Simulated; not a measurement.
**Enthalpy of formation of some silicides and borides**

Method: r²SCAN-D4 in the unnamed code (PAW). References are measured values at room or unstated temperature, uncorrected unless marked, so that the deviations hold thermal and zero-point effects besides the level's error. The table is a random draw of 6 from 8 solids with such references.

Values in eV/atom.

```json
[
 {"solid": "ZrSi₂ (Cmcm, No. 63)", "reference": "-0.625", "r²SCAN-D4": "-0.686", "deviation (eV/atom)": "-0.061"},
 {"solid": "B20 (FeSi-type) CoSi", "reference": "-0.511", "r²SCAN-D4": "-0.540", "deviation (eV/atom)": "-0.029"},
 {"solid": "A15 Mo₃Si", "reference": "-0.324", "r²SCAN-D4": "-0.353", "deviation (eV/atom)": "-0.029"},
 {"solid": "B20 (FeSi-type) RuSi", "reference": "-0.602", "r²SCAN-D4": "-0.695", "deviation (eV/atom)": "-0.093"},
 {"solid": "C11b WSi₂", "reference": "-0.283", "r²SCAN-D4": "-0.353", "deviation (eV/atom)": "-0.070"},
 {"solid": "B20 (FeSi-type) FeSi", "reference": "-0.400", "r²SCAN-D4": "-0.324", "deviation (eV/atom)": "+0.076"}
]
```

Over these 6 solids the mean deviation is -0.034 eV/atom, the mean absolute deviation 0.060 eV/atom (median 0.066 eV/atom), and the worst case B20 (FeSi-type) RuSi at -0.093 eV/atom; the value is below the reference in 5 of 6 cases. Over all 8, from unrounded values, the mean deviation is -0.039 eV/atom and the mean absolute deviation 0.058 eV/atom (median 0.066 eV/atom).

Spin–orbit coupling is left out, also for the solids with elements from indium on (C11b WSi2); its size isn't shown.

Formation is from the elements' reference phases, gases as molecules.

Differences are worked out from the printed values.

Each level is taken at its own relaxed cell. Caveats: the relaxation could not lower the start's symmetry, so the cell can be a saddle point above a distorted one (ZrSi2). The unnamed code's density-functional and Hartree–Fock values are scalar-relativistic unless marked +SOC, with PAW data made under PBE.

The unnamed code's runs of the silicides themselves have no spin polarisation; the elemental reference hcp Co was run with magnetic moments.

Not in this set, of the silicides and borides with a reference value in our tables and a result at some level: 47 for no value at r²SCAN-D4 (not run, a failed fit, an unstable or unbound cell, or a value held back for tests); 17 for a reference of another kind, counted apart; 1 for a doubt noted on the run at r²SCAN-D4. These can be a level's best or worst cases. At least 8 more with a reference value are held back for tests. Solids without a released value at any level aren't counted. Sums of energies from LAMMPS, tight-binding programs and other DFT programs aren't taken. Layered and molecular crystals are counted apart.

References as tabulated in Wang et al. (2021), doi:10.1038/s41598-021-94550-5; the CRC Handbook.

The unnamed code is an electronic-structure program.
